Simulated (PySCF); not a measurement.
# Ethylene oxide (C2H4O): NMR shifts, electronic excitations and K edges in gas and solvents, part 2 of 2

PySCF 2.14.0. Atoms count from 0. Earlier steps stand in the parts before.

### 7 Ultraviolet spectrum: CAM-B3LYP/def2-SVPD

Job settings and geometry (Å):

```
{"job": {"kind": "uv", "xc": "CAM-B3LYP", "basis": "def2-SVPD", "dynamic": true, "nstates": 6, "ntriplets": 0}, "charge": 0, "multiplicity": 1}
C     -0.690494    -0.006170     0.040779
C      0.771821     0.009362     0.051791
O      0.033910    -0.199059     1.230656
H     -1.242045     0.940287    -0.037247
H     -1.222460    -0.886174    -0.344592
H      1.304249     0.967333    -0.017901
H      1.328099    -0.859136    -0.325221
```

Level: TDDFT CAM-B3LYP/def2-SVPD, vertical, gas phase, core orbitals frozen in the response.

The log of the run:

```text
coarse grid: 5744 points
cycle   1  E = -153.5177789767  dE =  4.535e-01  |g| = 5.425e-01  |ddm| = 3.080e+00
cycle   2  E = -153.4616975307  dE =  5.608e-02  |g| = 7.929e-01  |ddm| = 1.028e+00
cycle   3  E = -153.5774277595  dE = -1.157e-01  |g| = 3.282e-02  |ddm| = 5.445e-01
cycle   4  E = -153.5776224060  dE = -1.946e-04  |g| = 6.636e-03  |ddm| = 3.655e-02
cycle   5  E = -153.5776321053  dE = -9.699e-06  |g| = 2.852e-03  |ddm| = 1.124e-02
final grid: 55112 points
cycle   6  E = -153.6116741942  dE = -1.640e-05  |g| = 4.285e-03  |ddm| = 3.288e-02
cycle   7  E = -153.6116750430  dE = -8.488e-07  |g| = 4.020e-03  |ddm| = 9.734e-03
cycle   8  E = -153.6116785745  dE = -3.532e-06  |g| = 5.753e-04  |ddm| = 4.070e-03
cycle   9  E = -153.6116786351  dE = -6.058e-08  |g| = 1.061e-04  |ddm| = 4.552e-04
cycle  10  E = -153.6116786376  dE = -2.449e-09  |g| = 8.850e-06  |ddm| = 1.043e-04
cycle  11  E = -153.6116786376  dE = -3.286e-11  |g| = 1.596e-06  |ddm| = 1.422e-05
converged SCF energy = -153.6116786376

Static polarisability (au): isotropic 27.968, principal 25.615 26.230 32.059

Singlet excitations
state   eV       nm        f      main configurations
  1   7.8496    157.9   0.02397   H->L 0.85, H->L+2 0.13
  2   8.1851    151.5   0.02660   H->L+2 0.83, H->L 0.13
  3   8.3052    149.3   0.00000   H->L+1 0.65, H->L+4 0.32
  4   8.7611    141.5   0.00874   H-1->L 0.68, H->L+3 0.29
  5   8.7881    141.1   0.00000   H->L+4 0.56, H->L+1 0.32, H->L+8 0.09
  6   8.8709    139.8   0.03647   H->L+3 0.69, H-1->L 0.28
```

Run time: 5.3 s. Hardware: 1 thread, shared host.

Frontier orbitals and where they lie:

```
orbital      eV                      atoms
 HOMO−3  -13.06  O2 51 %, C1 18 %, C0 18 %
 HOMO−2  -12.32  C0 27 %, C1 27 %, H4 11 %
 HOMO−1  -10.53  O2 33 %, C0 29 %, C1 29 %
   HOMO   -9.50    O2 68 %, C1 9 %, C0 9 %
   LUMO    1.53  C0 26 %, C1 26 %, H3 11 %
 LUMO+1    2.05  O2 18 %, C1 14 %, C0 14 %
 LUMO+2    2.53    O2 49 %, H4 9 %, H6 9 %
```

With each of the 6 states as a Gaussian band of 0.4 eV half-width at 1/e, the curve within the window shown has maxima at 154 nm (ε 1,800), 140 nm (ε 1,900) L/(mol cm). Beyond the last state computed it falls off for lack of states. The curve at chosen wavelengths:

```
 nm  ε (L/mol/cm)
135           968
136          1228
138          1677
139          1816
141          1878
142          1819
143          1727
145          1544
146          1491
148          1494
149          1541
150          1601
152          1715
153          1747
155          1726
156          1671
157          1587
159          1353
160          1213
162           919
163           777
164           644
166           417
167           326
169           188
170           139
```

Further results of this job:

```
           property  computed  measured
  dipole moment (D)      1.95      1.89
polarisability (Å³)      4.14      4.43
 HOMO–LUMO gap (eV)     11.02         –
      −ε(HOMO) (eV)      9.50         –
C6 with itself (au)       367         –
```

Measured: gas; NIST CCCBDB Release 22 (SRD 101), experimental dipoles; gas; NIST CCCBDB Release 22 (SRD 101), experimental polarizabilities.

### 8 Excited states and response: CAM-B3LYP/def2-SVPD in chloroform

Job settings and geometry (Å):

```
{"job": {"kind": "uv", "xc": "CAM-B3LYP", "basis": "def2-SVPD", "solvent": "chloroform", "nstates": 6, "ntriplets": 0}, "charge": 0, "multiplicity": 1}
C     -0.690494    -0.006170     0.040779
C      0.771821     0.009362     0.051791
O      0.033910    -0.199059     1.230656
H     -1.242045     0.940287    -0.037247
H     -1.222460    -0.886174    -0.344592
H      1.304249     0.967333    -0.017901
H      1.328099    -0.859136    -0.325221
```

Method: TDDFT CAM-B3LYP/def2-SVPD, vertical, IEF-PCM chloroform (non-equilibrium linear response), core orbitals frozen in the response.

The log of the run:

```text
coarse grid: 5744 points
cycle   1  E = -153.5275604946  dE =  4.439e-01  |g| = 5.225e-01  |ddm| = 3.076e+00
cycle   2  E = -153.4862366566  dE =  4.132e-02  |g| = 7.260e-01  |ddm| = 9.594e-01
cycle   3  E = -153.5816234415  dE = -9.539e-02  |g| = 3.125e-02  |ddm| = 4.975e-01
cycle   4  E = -153.5818019678  dE = -1.785e-04  |g| = 7.046e-03  |ddm| = 3.585e-02
cycle   5  E = -153.5818125016  dE = -1.053e-05  |g| = 3.067e-03  |ddm| = 1.170e-02
cycle   6  E = -153.5818148313  dE = -2.330e-06  |g| = 2.180e-04  |ddm| = 3.718e-03
final grid: 55112 points
cycle   7  E = -153.6158273802  dE = -1.515e-05  |g| = 2.383e-03  |ddm| = 3.352e-02
cycle   8  E = -153.6158271840  dE =  1.962e-07  |g| = 2.767e-03  |ddm| = 5.569e-03
cycle   9  E = -153.6158286195  dE = -1.436e-06  |g| = 3.457e-04  |ddm| = 2.204e-03
cycle  10  E = -153.6158286422  dE = -2.267e-08  |g| = 1.066e-04  |ddm| = 3.484e-04
cycle  11  E = -153.6158286450  dE = -2.746e-09  |g| = 5.687e-06  |ddm| = 1.325e-04
cycle  12  E = -153.6158286450  dE = -2.268e-11  |g| = 1.354e-06  |ddm| = 1.427e-05
converged SCF energy = -153.6158286450

Static polarisability (au): isotropic 33.026, principal 30.311 30.918 37.848

Singlet excitations
state   eV       nm        f      main configurations
  1   7.8835    157.3   0.00384   H->L 0.61, H->L+2 0.35
  2   8.2742    149.8   0.06020   H->L+2 0.61, H->L 0.36
  3   8.4332    147.0   0.00000   H->L+1 0.66, H->L+4 0.31
  4   8.8345    140.3   0.05210   H->L+3 0.51, H-1->L 0.40
  5   8.9405    138.7   0.01318   H->L+3 0.48, H-1->L 0.43
  6   8.9525    138.5   0.00000   H->L+4 0.53, H->L+1 0.30, H->L+7 0.12
```

Run time: 6 s. Hardware: 1 thread, shared host.

In short: HOMO -9.53 eV, LUMO 1.71 eV; lowest singlet 7.88 eV.

### 9 TDDFT and polarisability: CAM-B3LYP/def2-SVPD in tetrahydrofuran

Job settings and geometry (Å):

```
{"job": {"kind": "uv", "xc": "CAM-B3LYP", "basis": "def2-SVPD", "solvent": "tetrahydrofuran", "nstates": 6, "ntriplets": 0}, "charge": 0, "multiplicity": 1}
C     -0.690494    -0.006170     0.040779
C      0.771821     0.009362     0.051791
O      0.033910    -0.199059     1.230656
H     -1.242045     0.940287    -0.037247
H     -1.222460    -0.886174    -0.344592
H      1.304249     0.967333    -0.017901
H      1.328099    -0.859136    -0.325221
```

Level: TDDFT CAM-B3LYP/def2-SVPD, vertical, IEF-PCM tetrahydrofuran (non-equilibrium linear response), core orbitals frozen in the response.

The log of the run:

```text
coarse grid: 5744 points
cycle   1  E = -153.5288512118  dE =  4.427e-01  |g| = 5.202e-01  |ddm| = 3.075e+00
cycle   2  E = -153.4890315456  dE =  3.982e-02  |g| = 7.185e-01  |ddm| = 9.522e-01
cycle   3  E = -153.5822503759  dE = -9.322e-02  |g| = 3.115e-02  |ddm| = 4.927e-01
cycle   4  E = -153.5824280539  dE = -1.777e-04  |g| = 7.116e-03  |ddm| = 3.574e-02
cycle   5  E = -153.5824387733  dE = -1.072e-05  |g| = 3.093e-03  |ddm| = 1.178e-02
cycle   6  E = -153.5824411450  dE = -2.372e-06  |g| = 2.127e-04  |ddm| = 3.755e-03
final grid: 55112 points
cycle   7  E = -153.6164490368  dE = -1.516e-05  |g| = 2.397e-03  |ddm| = 3.346e-02
cycle   8  E = -153.6164488417  dE =  1.950e-07  |g| = 2.782e-03  |ddm| = 5.615e-03
cycle   9  E = -153.6164502917  dE = -1.450e-06  |g| = 3.435e-04  |ddm| = 2.214e-03
cycle  10  E = -153.6164503142  dE = -2.244e-08  |g| = 1.067e-04  |ddm| = 3.469e-04
cycle  11  E = -153.6164503169  dE = -2.761e-09  |g| = 5.618e-06  |ddm| = 1.351e-04
cycle  12  E = -153.6164503169  dE = -2.677e-11  |g| = 1.313e-06  |ddm| = 1.497e-05
converged SCF energy = -153.6164503169

Static polarisability (au): isotropic 33.865, principal 31.100 31.746 38.748

Singlet excitations
state   eV       nm        f      main configurations
  1   7.8789    157.4   0.00199   H->L 0.59, H->L+2 0.37
  2   8.3046    149.3   0.06141   H->L+2 0.59, H->L 0.38
  3   8.4523    146.7   0.00000   H->L+1 0.66, H->L+4 0.30
  4   8.8420    140.2   0.05562   H->L+3 0.47, H-1->L 0.43
  5   8.9459    138.6   0.01140   H->L+3 0.52, H-1->L 0.37, H-1->L+2 0.08
  6   8.9810    138.1   0.00000   H->L+4 0.53, H->L+1 0.30, H->L+6 0.13
```

It took 5.8 s on 1 thread, shared host.

In short: HOMO -9.54 eV, LUMO 1.73 eV; lowest singlet 7.88 eV.

### 10 Core excitations: BHandHLYP/aug-pcX-1+pcseg-1

Job settings and geometry (Å):

```
{"job": {"kind": "xas", "xc": "BHandHLYP", "basis": {"default": "aug-pcX-1", "H": "pcseg-1"}}, "charge": 0, "multiplicity": 1}
C     -0.690494    -0.006170     0.040779
C      0.771821     0.009362     0.051791
O      0.033910    -0.199059     1.230656
H     -1.242045     0.940287    -0.037247
H     -1.222460    -0.886174    -0.344592
H      1.304249     0.967333    -0.017901
H      1.328099    -0.859136    -0.325221
```

With the program's defaults for keys left out, this is: core-valence-separated TDA BHandHLYP/aug-pcX-1 H:pcseg-1, K edges, non-relativistic, gas phase.

The log of the run:

```text
coarse grid: 5744 points
cycle   1  E = -153.6024466338  dE =  4.652e-01  |g| = 5.187e-01  |ddm| = 2.542e+00
cycle   2  E = -153.5738162832  dE =  2.863e-02  |g| = 6.803e-01  |ddm| = 7.106e-01
cycle   3  E = -153.6543772067  dE = -8.056e-02  |g| = 3.614e-02  |ddm| = 3.852e-01
cycle   4  E = -153.6546136616  dE = -2.365e-04  |g| = 7.377e-03  |ddm| = 3.029e-02
cycle   5  E = -153.6546244891  dE = -1.083e-05  |g| = 2.911e-03  |ddm| = 8.345e-03
cycle   6  E = -153.6546264747  dE = -1.986e-06  |g| = 3.476e-04  |ddm| = 2.321e-03
final grid: 55112 points
cycle   7  E = -153.6775516544  dE = -4.133e-05  |g| = 2.199e-03  |ddm| = 1.709e-02
cycle   8  E = -153.6775517924  dE = -1.380e-07  |g| = 1.759e-03  |ddm| = 2.335e-03
cycle   9  E = -153.6775523546  dE = -5.621e-07  |g| = 4.247e-04  |ddm| = 1.149e-03
cycle  10  E = -153.6775523795  dE = -2.497e-08  |g| = 1.884e-04  |ddm| = 3.359e-04
cycle  11  E = -153.6775523862  dE = -6.717e-09  |g| = 9.674e-06  |ddm| = 1.101e-04
cycle  12  E = -153.6775523863  dE = -4.860e-11  |g| = 2.145e-06  |ddm| = 1.588e-05
converged SCF energy = -153.6775523863

C K edge
   eV          f      from atoms
  286.611   0.00161   C0 C1
  286.625   0.09214   C1 C0
  287.200   0.01361   C1 C0
  287.208   0.00165   C0 C1
  287.567   0.00000   C1 C0
  287.585   0.05845   C0 C1
  287.867   0.04120   C1 C0
  287.886   0.00615   C0 C1
  288.357   0.00850   C1 C0
  288.358   0.00034   C0 C1
  289.370   0.00024   C1 C0
  289.376   0.00178   C0 C1

O K edge
   eV          f      from atoms
  533.107   0.02942   O2
  533.267   0.04914   O2
  534.572   0.00325   O2
  534.755   0.00016   O2
  534.963   0.00010   O2
  536.099   0.00299   O2
  536.364   0.00000   O2
  536.380   0.01936   O2
```

It took 5.6 s on 1 thread, shared host.

### 11 Run by run: NMR shifts

Shifts (ppm), means over like atoms, with basis size and wall time:

```
                             run    C0    H3     O2  functions   time
     PBE0/pcSseg-1 in chloroform  40.0  2.59   -9.9         71  5.1 s
PBE0/pcSseg-1 in tetrahydrofuran  40.1  2.61  -10.1         71  3.5 s
     WP04/pcSseg-1 in chloroform  42.8  2.59   -2.8         71  4.1 s
  wB97X-D/pcSseg-1 in chloroform  40.3  2.62  -13.1         71  4.2 s
```

### 12 Comparing the runs: electronic excitations

Excitations and ground-state properties, with basis size and wall time:

```
                                   run  lowest singlet (eV)  brightest (eV)      f  gap (eV)  α (Å³)  μ (D)  functions   time
                   CAM-B3LYP/def2-SVPD                 7.85            8.87  0.036     11.02    4.14   1.95         95  5.3 s
     CAM-B3LYP/def2-SVPD in chloroform                 7.88            8.27  0.060     11.24    4.89   2.34         95    6 s
CAM-B3LYP/def2-SVPD in tetrahydrofuran                 7.88            8.30  0.061     11.27    5.02   2.40         95  5.8 s
```

The continuum's effect on the ground state:

```
        solvent     ε  polarisation energy (Eh)  μ (D)
     chloroform  4.71                   -0.0047   2.34
tetrahydrofuran  7.43                   -0.0055   2.40
```

### 13 Outcome

This closing draws on all 2 parts.

```
                                                                           quantity                                                  value
                                                                        point group                                                    C2v
                                               rotational constants (main isotopes)                                26.38, 22.13, 14.41 GHz
13C shifts against TMS (PBE0/pcSseg-1, chloroform, means over atoms taken as alike)                                               40.0 ppm
 1H shifts against TMS (PBE0/pcSseg-1, chloroform, means over atoms taken as alike)                                               2.59 ppm
                                 17O shifts against H2O (PBE0/pcSseg-1, chloroform)                                               -9.9 ppm
                                               lowest singlet (CAM-B3LYP/def2-SVPD)                            7.85 eV (158 nm), f = 0.024
                                           brightest single state of those computed                            state 6, 8.87 eV, f = 0.036
                                                                           C K edge  first line 286.61 eV, strongest 286.62 eV (f = 0.092)
                                                                           O K edge  first line 533.11 eV, strongest 533.27 eV (f = 0.049)
                                      range of the shift of O2 (PBE0/pcSseg-1 runs)                                      -10.1 to -9.9 ppm
                                                        range of the lowest singlet                                        7.85 to 7.88 eV
```

In words: At PBE0/pcSseg-1: The largest span, 252 ppm, is at O2, where the paramagnetic term is -44 ppm. The lowest singlet, at 7.85 eV, is HOMO→LUMO 0.85, HOMO→LUMO+2 0.13 and is weak; of the 6 states computed, the strongest absorption comes from state 6 at 8.87 eV (the last computed, so partners may be missing). The dipole moment, 1.95 D, compares with 1.89 D measured. The polarisability is 6 % below the measured 4.43 Å³. At the O edge the strongest single line lifts a 1s electron of O2 into several orbitals, led by LUMO+8 (weight 0.37), 0.2 eV above the first line. Absolute edge energies from this method are off by several eV; spacings are better. At one level, PBE0/pcSseg-1: Across the 2 runs the shift of O2 moves most, between -10.1 (PBE0/pcSseg-1 in tetrahydrofuran) and -9.9 ppm (PBE0/pcSseg-1 in chloroform). The lowest singlet runs from 7.85 eV (CAM-B3LYP/def2-SVPD) to 7.88 eV (CAM-B3LYP/def2-SVPD in chloroform), while the orbital gap spans 11.02 to 11.27 eV. The lowest state need not be the same one in every run. The continuum holds electrostatics alone: no hydrogen bonds to the solvent, and the gas-phase geometry is kept.
